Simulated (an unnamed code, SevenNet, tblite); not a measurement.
## Ladder of methods for the bulk modulus B0 of wurtzite ZnO

Reference value: 143 GPa (measured, temperature not stated, no zero-point or thermal correction; as tabulated in Toher et al. (2017), arXiv:1611.05714).

```tsv
level (code)	value (GPa)	cell (Å³/atom)	difference (%)
IPEA1-xTB (tblite)	125	11.10	-12.6
SevenNet-0	134	12.41	-6.3
PBE (unnamed code)	129	12.32	-9.8
PBEsol-D3(BJ) (unnamed code)	152	11.57	+6.3
r²SCAN (unnamed code)	150	11.81	+4.9
```

Leaving aside IPEA1-xTB (doubt noted below): The reference's temperature isn't stated, so close values are not ranked against it.

The measured value isn't corrected to a static lattice, so vibrations enter the comparison. A static lattice is as a rule stiffer than a warm one, by over a tenth in soft solids.  IPEA1-xTB: this parameter set was refitted to ionisation energies, not structures. IPEA1-xTB: the run uses a supercell at the zone centre in place of a k mesh. Each level is taken at its own relaxed cell. Cutoffs differ between the levels. The unnamed code's density-functional and Hartree–Fock values are scalar-relativistic unless marked +SOC, with PAW data made under PBE.

Machine-learned potentials (SevenNet-0) are trained on DFT data: a solid inside that data is no test of them.

Differences are worked out from the printed values.

The unnamed code is a first-principles code.
